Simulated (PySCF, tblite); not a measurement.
# Nitroaniline (C6H6N2O2): geometry, infrared bands, NMR shifts, spin-spin couplings and electronic excitations

What infrared bands, NMR shifts, spin-spin couplings and electronic excitations should Nitroaniline (C6H6N2O2) (`Nc1ccc([N+](=O)[O-])cc1`) show?

Computed with tblite 0.8.0 and PySCF 2.14.0, with density-fitted response routines of our own, on a single molecule in the gas phase. Atoms count from 0, in the outputs and in this text.

**The experiment to reproduce.**

From Loos, Jacquemin, substituted benzenes, arXiv:2401.13809 (2024), for a solution: excitation to 1A 1(sCT, pi->pi*) in benzene 3.59 eV.

How close the calculation comes is told below.

## Step 1: The starting structure

16 atoms, charge 0, multiplicity 1; geometry from: force field or distance geometry start.

Bonds of the start (Å): N0–C1 1.43, C1–C2 1.41, C2–C3 1.38, C3–C4 1.38, C4–N5 1.44, N5–O6 1.27, N5–O7 1.39, C4–C8 1.38, C8–C9 1.39, C9–C1 1.38, N0–H10 1.05, N0–H11 1.07, C2–H12 1.10, C3–H13 1.10, C8–H14 1.09, C9–H15 1.08.

## Step 2: Geometry optimisation with GFN2-xTB

What the job is given:

```
{"job": {"kind": "relax", "xc": "GFN2-xTB", "basis": "xTB"}, "charge": 0, "multiplicity": 1}
N     -2.835100     0.011600    -0.048600
C     -1.406800     0.056100    -0.025200
C     -0.713800    -1.143400    -0.297000
C      0.667000    -1.150400    -0.291100
C      1.373100    -0.008100     0.022100
N      2.813800     0.004500     0.038100
O      3.433800     1.075600     0.311800
O      3.540200    -1.155100    -0.232800
C      0.672400     1.145600     0.291300
C     -0.716200     1.209500     0.287800
H     -3.395800     0.556900    -0.748400
H     -3.315300    -0.603000     0.684200
H     -1.298900    -2.050300    -0.525800
H      1.197000    -2.091000    -0.508300
H      1.248300     2.037200     0.520000
H     -1.271300     2.113400     0.510500
```

Command:

```
$ OMP_NUM_THREADS=1 python probes_run.py task.json out
```

One launch serves the whole session: the jobs run in the order shown.

The program printed:

```text
step      E/eV     max force
  0    -808.76897    6.704
  1    -809.71800    2.139
  2    -809.78250    3.055
  3    -809.84744    0.804
  4    -809.87936    0.722
  5    -809.91963    0.606
  6    -809.95279    0.497
  7    -809.97643    0.493
  8    -810.00725    0.674
  9    -810.04466    0.910
 10    -810.08814    0.846
 11    -810.14147    0.626
 12    -810.19175    0.599
 13    -810.23531    0.616
 14    -810.26599    0.962
 15    -810.27176    1.221
 16    -810.32052    0.504
 17    -810.34440    0.450
 18    -810.37026    0.609
 19    -810.39061    0.338
 20    -810.40799    0.378
 21    -810.41868    0.366
 22    -810.42487    0.243
 23    -810.43184    0.179
 24    -810.43852    0.170
 25    -810.44216    0.150
 26    -810.44579    0.203
 27    -810.44791    0.101
 28    -810.44907    0.111
 29    -810.45005    0.097
 30    -810.45092    0.075
 31    -810.45181    0.061
 32    -810.45255    0.071
 33    -810.45331    0.058
 34    -810.45394    0.044
 35    -810.45432    0.050
 36    -810.45452    0.042
 37    -810.45467    0.032
 38    -810.45480    0.030
 39    -810.45488    0.019
 40    -810.45492    0.016
 41    -810.45495    0.012
 42    -810.45499    0.015
 43    -810.45502    0.022
 44    -810.45506    0.017
 45    -810.45508    0.011
 46    -810.45510    0.011
 47    -810.45511    0.011
 48    -810.45513    0.013
 49    -810.45514    0.010
```

Hardware: 1 thread of Arm Neoverse V1, shared host.

Step by step: (not every step is listed)

```csv
step,energy from step 0 (eV),largest force (eV/Å)
0,0.0000,6.7036
1,-0.9490,2.1385
2,-1.0135,3.0547
3,-1.0785,0.8043
4,-1.1104,0.7217
5,-1.1507,0.6062
6,-1.1838,0.4974
7,-1.2075,0.4932
8,-1.2383,0.6738
11,-1.3725,0.6258
14,-1.4970,0.9616
17,-1.5754,0.4497
20,-1.6390,0.3784
23,-1.6629,0.1791
26,-1.6768,0.2028
29,-1.6811,0.0969
32,-1.6836,0.0714
35,-1.6854,0.0500
38,-1.6858,0.0300
41,-1.6860,0.0122
44,-1.6861,0.0172
45,-1.6861,0.0115
46,-1.6861,0.0112
47,-1.6861,0.0112
48,-1.6862,0.0132
49,-1.6862,0.0100
```

Close pairs (by a distance rule), those that changed most:

```csv
bond,before (Å),after (Å),change (Å)
N5–O7,1.395,1.218,-0.177
N0–C1,1.429,1.357,-0.072
N0–H11,1.070,1.004,-0.066
N5–O6,1.268,1.218,-0.050
N0–H10,1.050,1.004,-0.046
C2–H12,1.103,1.080,-0.024
C1–C9,1.380,1.404,+0.023
C3–H13,1.101,1.079,-0.022
```

The next job starts from the end point, and lists it.

## Step 3: Vibrational analysis with GFN2-xTB

What the job is given:

```
{"job": {"kind": "ir", "xc": "GFN2-xTB", "basis": "xTB"}, "charge": 0, "multiplicity": 1}
N     -2.775207     0.002967     0.035998
C     -1.418197     0.004574     0.001244
C     -0.708977    -1.187342    -0.214750
C      0.663729    -1.193722    -0.207911
C      1.360921    -0.006627     0.014808
N      2.785397    -0.012500     0.021974
O      3.359551     1.035731     0.254803
O      3.353143    -1.065522    -0.204839
C      0.671082     1.186206     0.229621
C     -0.701546     1.191208     0.221143
H     -3.273037     0.874302     0.063774
H     -3.278599    -0.818007    -0.248035
H     -1.256230    -2.102285    -0.385385
H      1.220159    -2.103527    -0.373231
H      1.232995     2.092509     0.395023
H     -1.242783     2.110981     0.384353
```

The program printed:

```text
mode    cm-1     km/mol
  1      58.8      0.03
  2     101.4      1.28
  3     206.7      1.14
  4     232.9    285.70
  5     282.0     61.01
  6     351.3      1.83
  7     371.0      1.14
  8     371.2      2.44
  9     459.3      3.04
 10     464.6      2.33
 11     545.6      0.19
 12     607.6      0.65
 13     626.0     14.98
 14     651.1      5.23
 15     734.4     67.95
 16     795.9     23.74
 17     822.4     17.09
 18     854.3      0.09
 19     880.2     28.32
 20     915.1      0.65
 21     921.5      0.04
 22     986.7      5.40
 23    1004.6      1.14
 24    1129.7      5.28
 25    1143.5    109.96
 26    1195.4     11.09
 27    1264.6      0.30
 28    1323.7    807.36
 29    1335.7    336.76
 30    1363.8      1.05
 31    1443.1      3.41
 32    1456.5     16.51
 33    1517.1    144.69
 34    1565.4      0.14
 35    1603.9    350.60
 36    1634.0    369.22
 37    3086.9     27.52
 38    3088.9     15.09
 39    3106.0      6.18
 40    3107.1      2.65
 41    3493.0     51.06
 42    3554.7      6.79
```

The strongest bands and the atoms that carry them (share of the mass-weighted mode):

```csv
cm⁻¹,km/mol,atoms
233,285.7,"H10 32 %, H11 31 %, N0 26 %"
734,68.0,"N5 51 %, C4 16 %"
1144,110.0,"C4 32 %, H13 25 %, H14 24 %"
1324,807.4,"N5 20 %, C1 18 %, C4 12 %"
1336,336.8,"N5 30 %, O7 16 %, O6 16 %"
1517,144.7,"C1 27 %, N0 20 %, C8 10 %, C3 10 %"
1604,350.6,"C9 22 %, C2 22 %, C8 16 %, C3 16 %"
1634,369.2,"N5 65 %, O6 16 %, O7 16 %"
```

## Step 4: Geometry optimisation at PBE0-D3(BJ)/def2-SVP

What the job is given:

```
{"job": {"xc": "PBE0", "basis": "def2-SVP", "d3": "d3bj", "grid": 1, "shake": 0.01, "kind": "geom"}, "charge": 0, "multiplicity": 1}
N     -2.754800    -0.022590     0.040180
C     -1.423870     0.000050    -0.000910
C     -0.729180    -1.189660    -0.223400
C      0.696960    -1.191460    -0.211440
C      1.358110    -0.013310     0.004260
N      2.781490    -0.007680     0.019590
O      3.369130     1.033730     0.255050
O      3.368600    -1.060070    -0.209890
C      0.669250     1.191610     0.248970
C     -0.704240     1.188770     0.231170
H     -3.281900     0.871380     0.072600
H     -3.272800    -0.817090    -0.241330
H     -1.284510    -2.092070    -0.394980
H      1.203470    -2.100760    -0.366230
H      1.228550     2.081740     0.395280
H     -1.243310     2.125040     0.391830
```

The program printed:

```text
step   0  E = -491.21901914  max force = 0.062870
step   1  E = -491.22329238  max force = 0.015874
step   2  E = -491.22199766  max force = 0.025471
step   3  E = -491.22598117  max force = 0.009273
step   4  E = -491.22511403  max force = 0.011537
step   5  E = -491.22641104  max force = 0.002608
step   6  E = -491.22604810  max force = 0.008124
step   7  E = -491.22649877  max force = 0.002053
step   8  E = -491.22656588  max force = 0.000858
step   9  E = -491.22656121  max force = 0.001921
step  10  E = -491.22659833  max force = 0.000630
step  11  E = -491.22659955  max force = 0.000559
step  12  E = -491.22660275  max force = 0.000686
step  13  E = -491.22660461  max force = 0.000670
step  14  E = -491.22659988  max force = 0.000525
step  15  E = -491.22659431  max force = 0.000905
step  16  E = -491.22659884  max force = 0.000584
step  17  E = -491.22659863  max force = 0.000180
optimisation converged
```

Wall time 4.4 min (1 thread of Arm Neoverse V1, shared host); peak memory 0.76 GiB.

The steps of the relaxation: (the energy doesn't fall at every step)

```csv
step,energy from step 0 (eV),largest force component (eV/Å)
0,0.0000,3.2329
1,-0.1163,0.8163
2,-0.0810,1.3098
3,-0.1894,0.4768
4,-0.1659,0.5933
5,-0.2011,0.1341
6,-0.1913,0.4178
7,-0.2035,0.1056
8,-0.2054,0.0441
9,-0.2052,0.0988
10,-0.2062,0.0324
11,-0.2063,0.0287
12,-0.2064,0.0353
13,-0.2064,0.0345
14,-0.2063,0.0270
15,-0.2061,0.0465
16,-0.2063,0.0300
17,-0.2062,0.0093
```

Close pairs (by a distance rule), those that changed most:

```csv
bond,before (Å),after (Å),change (Å)
C2–C3,1.426,1.383,-0.043
C3–H13,1.052,1.090,+0.038
C4–N5,1.423,1.453,+0.030
N0–H10,1.038,1.009,-0.030
N0–C1,1.332,1.361,+0.029
C8–H14,1.061,1.090,+0.029
C3–C4,1.368,1.394,+0.026
C2–H12,1.073,1.093,+0.019
```

The final coordinates are the input of the step that follows.

```csv
at the end point,value
point group (found at 0.08 Å tolerance),Cs
"rotational constants (GHz, main isotopes)","3.955, 0.827, 0.684"
dipole moment (D),7.37
```

## Step 5: NMR shieldings: PBE0/pcSseg-1

What the job is given:

```
{"job": {"kind": "nmr", "xc": "PBE0", "basis": "pcSseg-1"}, "charge": 0, "multiplicity": 1}
N     -2.793943     0.102365    -0.053487
C     -1.433918     0.052747    -0.032640
C     -0.752712    -1.174499    -0.185750
C      0.628651    -1.228038    -0.139161
C      1.356228    -0.055906     0.061426
N      2.807754    -0.112128     0.108536
O      3.406507     0.928079     0.291353
O      3.335457    -1.195946    -0.037021
C      0.709790     1.169848     0.215495
C     -0.671534     1.223933     0.168534
H     -3.264117     0.993718    -0.098310
H     -3.320655    -0.705786    -0.348476
H     -1.326366    -2.091644    -0.340519
H      1.167615    -2.168350    -0.256664
H      1.310799     2.066291     0.369393
H     -1.181592     2.182752     0.289662
```

With the program's defaults for keys left out, this is: GIAO PBE0/pcSseg-1 NMR shielding, non-relativistic, gas phase.

The program printed:

```text
coarse grid: 14536 points
cycle   1  E = -491.1910358668  dE =  2.268e+00  |g| = 1.166e+00  |ddm| = 4.203e+00
cycle   2  E = -490.7165330224  dE =  4.745e-01  |g| = 2.096e+00  |ddm| = 2.241e+00
cycle   3  E = -491.4342651629  dE = -7.177e-01  |g| = 1.431e-01  |ddm| = 1.463e+00
cycle   4  E = -491.4360867083  dE = -1.822e-03  |g| = 1.176e-01  |ddm| = 2.753e-01
cycle   5  E = -491.4395417155  dE = -3.455e-03  |g| = 3.325e-02  |ddm| = 1.351e-01
cycle   6  E = -491.4398087420  dE = -2.670e-04  |g| = 5.374e-03  |ddm| = 3.360e-02
cycle   7  E = -491.4398152542  dE = -6.512e-06  |g| = 2.235e-03  |ddm| = 6.739e-03
final grid: 143880 points
cycle   8  E = -491.5155634834  dE = -2.305e-05  |g| = 1.497e-02  |ddm| = 5.686e-02
cycle   9  E = -491.5154851612  dE =  7.832e-05  |g| = 2.550e-02  |ddm| = 3.379e-02
cycle  10  E = -491.5156043308  dE = -1.192e-04  |g| = 4.094e-03  |ddm| = 2.170e-02
cycle  11  E = -491.5156074765  dE = -3.146e-06  |g| = 9.488e-04  |ddm| = 3.587e-03
cycle  12  E = -491.5156076335  dE = -1.570e-07  |g| = 2.548e-04  |ddm| = 8.165e-04
cycle  13  E = -491.5156076455  dE = -1.199e-08  |g| = 7.860e-05  |ddm| = 2.926e-04
cycle  14  E = -491.5156076469  dE = -1.399e-09  |g| = 3.398e-05  |ddm| = 1.143e-04
cycle  15  E = -491.5156076472  dE = -2.701e-10  |g| = 9.882e-06  |ddm| = 3.829e-05
converged SCF energy = -491.5156076472

GIAO shielding tensors (ppm)
atom      isotropic    diamagn.    paramagn.     s11        s22        s33       span
  0 N      182.324     315.401    -133.077    139.984    166.270    240.719    100.735
  1 C       29.673     254.372    -224.699    -61.276     -2.164    152.460    213.736
  2 C       70.440     254.757    -184.317     -9.788     60.844    160.266    170.054
  3 C       51.253     253.065    -201.812    -44.604     22.187    176.176    220.781
  4 C       41.726     256.576    -214.850    -21.229     34.085    112.322    133.552
  5 N     -126.653     310.455    -437.108   -265.754   -170.872     56.667    322.421
  6 O     -265.846     397.405    -663.252   -596.220   -407.866    206.547    802.767
  7 O     -265.755     397.407    -663.162   -595.765   -407.951    206.453    802.218
  8 C       51.230     253.060    -201.830    -44.617     22.158    176.149    220.766
  9 C       70.380     254.758    -184.378     -9.934     60.827    160.247    170.181
 10 H       27.531      30.568      -3.037     20.888     26.221     35.485     14.597
 11 H       27.538      30.563      -3.026     20.883     26.235     35.494     14.611
 12 H       24.848      31.636      -6.787     20.892     25.392     28.261      7.369
 13 H       22.940      29.603      -6.663     19.368     23.171     26.280      6.912
 14 H       22.941      29.604      -6.663     19.368     23.172     26.284      6.916
 15 H       24.846      31.645      -6.799     20.892     25.383     28.264      7.372
```

It took 37 s on 1 thread of Arm Neoverse V1, shared host; peak memory 1.1 GiB.

Shifts follow as δ = σ(reference) − σ, with reference shieldings (ppm) from runs at the same level and on the same kind of geometry: 1H TMS 31.27, 13C TMS 184.4, 15N NH3 265.7, 17O H2O 334.6. The references are single molecules in the gas phase, so shifts against H2O, NH3, PH3, H3PO4 or CFCl3 are not on the usual liquid scales and can be off by tens of ppm. Atoms listed in one row are averaged.

```csv
atoms,environment,σ (ppm),δ (ppm),δ scaled to CDCl3
C1,aromatic carbon bearing nitrogen,29.7,154.7,149.7
C4,aromatic carbon bearing nitrogen,41.7,142.7,138.0
"C3, C8",aromatic CH,51.2,133.2,128.8
"C2, C9",aromatic CH,70.4,114.0,110.2
"H13, H14",hydrogen on an aromatic CH,22.94,8.33,8.11
"H12, H15",hydrogen on an aromatic CH,24.85,6.42,6.30
"H10, H11",hydrogen on an aniline-type nitrogen,27.53,3.73,–
N5,nitro nitrogen,-126.7,392.3,–
N0,aniline-type nitrogen,182.3,83.3,–
"O6, O7",oxygen bonded to N,-265.8,600.4,–
```

The scaled column applies a straight-line fit of computed shieldings to shifts measured in CDCl3 (root-mean-square error 0.21 ppm for H, 2.0 ppm for C).

The run also stored atomic charges by several schemes (e):

```csv
atoms,Mulliken,IAO,Hirshfeld,ESP fit
N0,-0.40,-0.48,-0.17,-0.81
C1,0.09,0.15,0.07,0.40
"C2, C9",-0.07,-0.20,-0.07,-0.28
"C3, C8",-0.02,-0.12,-0.04,-0.21
C4,0.06,-0.02,0.00,0.05
N5,0.24,0.57,0.23,0.71
"O6, O7",-0.33,-0.40,-0.20,-0.44
```

Mayer bond orders: N0–C1 1.23, C1–C2 1.29, C2–C3 1.50, C3–C4 1.37, C4–N5 0.79, N5–O6 1.57, N5–O7 1.57, C4–C8 1.37, C8–C9 1.50, C9–C1 1.29.

Ring of atoms C1, C2, C3, C4, C8, C9: NICS(0) -8.3, NICS(1) -9.7, NICS(1)zz -21.8 ppm (means of both faces).

## Step 6: Indirect couplings: B3LYP/pcJ-1

Same as in step 5 but for these lines:

```diff
@@ -1,2 +1,2 @@
-{"job": {"kind": "nmr", "xc": "PBE0", "basis": "pcSseg-1"}, "charge": 0, "multiplicity": 1}
+{"job": {"kind": "j", "xc": "B3LYP", "basis": "pcJ-1"}, "charge": 0, "multiplicity": 1}
 N     -2.793943     0.102365    -0.053487
```

Method: B3LYP/pcJ-1 indirect spin-spin coupling, non-relativistic, gas phase.

The program printed:

```text
coarse grid: 14536 points
cycle   1  E = -491.7576614236  dE =  2.151e+00  |g| = 1.247e+00  |ddm| = 4.107e+00
cycle   2  E = -491.1434841190  dE =  6.142e-01  |g| = 2.349e+00  |ddm| = 2.503e+00
cycle   3  E = -492.0243062991  dE = -8.808e-01  |g| = 1.779e-01  |ddm| = 1.661e+00
cycle   4  E = -492.0269393277  dE = -2.633e-03  |g| = 1.464e-01  |ddm| = 3.054e-01
cycle   5  E = -492.0320939232  dE = -5.155e-03  |g| = 4.698e-02  |ddm| = 1.580e-01
cycle   6  E = -492.0326310385  dE = -5.371e-04  |g| = 7.320e-03  |ddm| = 4.195e-02
cycle   7  E = -492.0326416635  dE = -1.062e-05  |g| = 3.507e-03  |ddm| = 8.884e-03
cycle   8  E = -492.0326434397  dE = -1.776e-06  |g| = 1.879e-03  |ddm| = 3.849e-03
final grid: 143880 points
cycle   9  E = -492.1292907868  dE = -1.889e-04  |g| = 9.314e-03  |ddm| = 4.086e-02
cycle  10  E = -492.1292384060  dE =  5.238e-05  |g| = 1.889e-02  |ddm| = 1.987e-02
cycle  11  E = -492.1293025072  dE = -6.410e-05  |g| = 4.728e-03  |ddm| = 1.592e-02
cycle  12  E = -492.1293064845  dE = -3.977e-06  |g| = 1.360e-03  |ddm| = 4.212e-03
cycle  13  E = -492.1293067831  dE = -2.985e-07  |g| = 5.352e-04  |ddm| = 1.442e-03
cycle  14  E = -492.1293068332  dE = -5.013e-08  |g| = 7.640e-05  |ddm| = 3.463e-04
cycle  15  E = -492.1293068344  dE = -1.225e-09  |g| = 1.828e-05  |ddm| = 8.766e-05
cycle  16  E = -492.1293068345  dE = -2.592e-11  |g| = 1.223e-05  |ddm| = 2.149e-05
converged SCF energy = -492.1293068345

Indirect spin-spin couplings (Hz)
  i      j    bonds     total        FC       PSO       DSO        SD
  0 N   10 H    1    -96.572   -93.812    -2.453    -0.307         -
  0 N   11 H    1    -96.432   -93.669    -2.456    -0.307         -
  0 N   12 H    3     -2.544    -2.641     0.105    -0.008         -
  0 N   13 H    4     -0.404    -0.375    -0.156     0.126         -
  0 N   14 H    4     -0.403    -0.373    -0.156     0.126         -
  0 N   15 H    3     -2.542    -2.639     0.105    -0.008         -
  1 C   10 H    2      2.267     3.223    -0.418    -0.539         -
  1 C   11 H    2      2.213     3.171    -0.422    -0.536         -
  1 C   12 H    2      0.677     1.736    -0.889    -0.169         -
  1 C   13 H    3      9.442     9.537     0.284    -0.378         -
  1 C   14 H    3      9.432     9.526     0.284    -0.378         -
  1 C   15 H    2      0.679     1.738    -0.889    -0.170         -
  2 C   10 H    3      8.975     9.098     0.475    -0.598         -
  2 C   11 H    3      3.196     3.615    -0.496     0.077         -
  2 C   12 H    1    166.427   164.913     0.552     0.962         -
  2 C   13 H    2      1.329     2.499    -0.903    -0.268         -
  2 C   14 H    4     -0.878    -0.859     0.371    -0.390         -
  2 C   15 H    3      5.812     5.869     0.410    -0.466         -
  3 C   10 H    4      1.727     1.746     0.364    -0.383         -
  3 C   11 H    4      0.159     0.130     0.273    -0.244         -
  3 C   12 H    2      0.972     2.296    -1.073    -0.250         -
  3 C   13 H    1    175.382   174.568    -0.204     1.019         -
  3 C   14 H    3      5.174     5.263     0.362    -0.451         -
  3 C   15 H    4     -0.913    -0.853     0.336    -0.396         -
  4 C   10 H    5     -0.371    -0.302     0.173    -0.242         -
  4 C   11 H    5     -0.372    -0.303     0.173    -0.242         -
  4 C   12 H    3      8.814     8.905     0.282    -0.373         -
  4 C   13 H    2     -3.602    -2.528    -0.997    -0.077         -
  4 C   14 H    2     -3.597    -2.523    -0.997    -0.077         -
  4 C   15 H    3      8.818     8.909     0.282    -0.373         -
  5 N   12 H    4     -0.519    -0.502    -0.104     0.086         -
  5 N   13 H    3     -1.720    -1.860     0.220    -0.080         -
  5 N   14 H    3     -1.717    -1.857     0.220    -0.080         -
  5 N   15 H    4     -0.519    -0.501    -0.104     0.086         -
  6 O   12 H    5     -0.161    -0.086    -0.249     0.174         -
  6 O   13 H    4      0.439     0.195    -0.001     0.245         -
  7 O   14 H    4      0.438     0.195    -0.002     0.245         -
  7 O   15 H    5     -0.161    -0.086    -0.249     0.174         -
  8 C   10 H    4      0.158     0.129     0.273    -0.244         -
  8 C   11 H    4      1.729     1.748     0.365    -0.383         -
  8 C   12 H    4     -0.915    -0.855     0.336    -0.396         -
  8 C   13 H    3      5.176     5.265     0.362    -0.451         -
  8 C   14 H    1    175.367   174.553    -0.204     1.019         -
  8 C   15 H    2      0.987     2.312    -1.074    -0.251         -
  9 C   10 H    3      3.188     3.608    -0.495     0.075         -
  9 C   11 H    3      8.979     9.102     0.475    -0.598         -
  9 C   12 H    3      5.817     5.874     0.410    -0.466         -
  9 C   13 H    4     -0.877    -0.858     0.371    -0.390         -
  9 C   14 H    2      1.309     2.480    -0.904    -0.268         -
  9 C   15 H    1    166.478   164.965     0.551     0.962         -
 10 H   11 H    2      4.896     4.116     6.431    -5.651         -
 10 H   13 H    5      0.502     0.588     1.394    -1.480         -
 11 H   14 H    5      0.500     0.586     1.394    -1.480         -
 12 H   13 H    3      9.973    10.176    -0.047    -0.156         -
 12 H   14 H    5      0.267     0.381     1.637    -1.752         -
 12 H   15 H    4      2.499     2.617     1.766    -1.884         -
 13 H   14 H    4      2.272     2.397     1.738    -1.862         -
 13 H   15 H    5      0.268     0.383     1.637    -1.752         -
 14 H   15 H    3      9.971    10.175    -0.048    -0.156         -
```

Wall time 78 s (1 thread of Arm Neoverse V1, shared host); peak memory 1.5 GiB.

A choice of the couplings up to four bonds, sorted by the number of bonds, with means over like pairs; isotopes 13C, 1H, 15N, 17O:

```csv
pair,bonds,J (Hz),Fermi contact (Hz),dihedral (°)
C3–H13,1,175.4,174.6,–
C2–H12,1,166.5,164.9,–
N0–H10,1,-96.5,-93.7,–
H10–H11,2,4.9,4.1,–
C4–H13,2,-3.6,-2.5,–
C1–H10,2,2.2,3.2,–
C2–H13,2,1.3,2.5,–
H12–H13,3,10.0,10.2,0
C1–H13,3,9.4,9.5,-180
C4–H12,3,8.8,8.9,-180
C2–H10,3,6.1,6.4,–
C2–H15,3,5.8,5.9,-180
C3–H14,3,5.2,5.3,-180
N0–H12,3,-2.5,-2.6,1
N5–H13,3,-1.7,-1.9,0
H12–H15,4,2.5,2.6,–
H13–H14,4,2.3,2.4,–
```

The spin-dipole term was not solved, so all couplings lack that part.

The response was solved for the nuclei of H alone, so couplings that need other nuclei can be missing.

Quadrupole couplings from the field gradients of the same density:

```csv
atom,isotope,eQq/h (MHz),η
O6,17O,13.7,0.62
O7,17O,13.7,0.62
N0,14N,-5.390,0.07
N5,14N,-1.184,0.35
```

Shifts (PBE0/pcSseg-1, unscaled) and these couplings together give the proton spectrum at 400 MHz below.

1H NMR δ 8.33 (d, J = 10.0 Hz, 2H), 6.42 (d, J = 10.0 Hz, 2H), 3.73 (br s, 2H). The letters are first-order; like nuclei with unlike couplings give more lines.

(Part 1 of 2 ends here.)
